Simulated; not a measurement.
Chalcopyrite AgAlS2 was calculated with PBE-D3(BJ) (PAW).

Numerical settings: plane-wave cutoff 520 eV, 8×8×8 k mesh, Fermi–Dirac smearing 0.01 eV, no spin polarisation, scalar-relativistic PAW data made under PBE.

Response to compression and expansion:

Shape and atoms are relaxed at each volume.

| V (Å³/atom) | P (GPa) | direct gap at Γ (eV) | c (Å) | a (Å) |
|---|---|---|---|---|
| 19.994 | 3.19 | 2.132 | 10.139 | 5.617 |
| 20.410 | 1.51 | 2.061 | 10.241 | 5.647 |
| 20.827 | 0.00 | 1.993 | 10.330 | 5.680 |
| 21.243 | -1.34 | 1.930 | 10.418 | 5.712 |
| 21.660 | -2.54 | 1.869 | 10.500 | 5.745 |

A straight line through the gaps at Γ against ln V gives a volume deformation potential dE_g(Γ)/d ln V of -3.3 eV: the gap at Γ widens under compression.

Measured, for comparison: band gap 3.6 eV (temperature not stated, no zero-point or thermal correction, direct or pseudo-direct at Γ; as tabulated in Ghosh et al. (2024), arXiv:2401.16805).

Note: the bulk modulus comes from volumes at which shape and atoms were relaxed.

Spin–orbit coupling is not included.
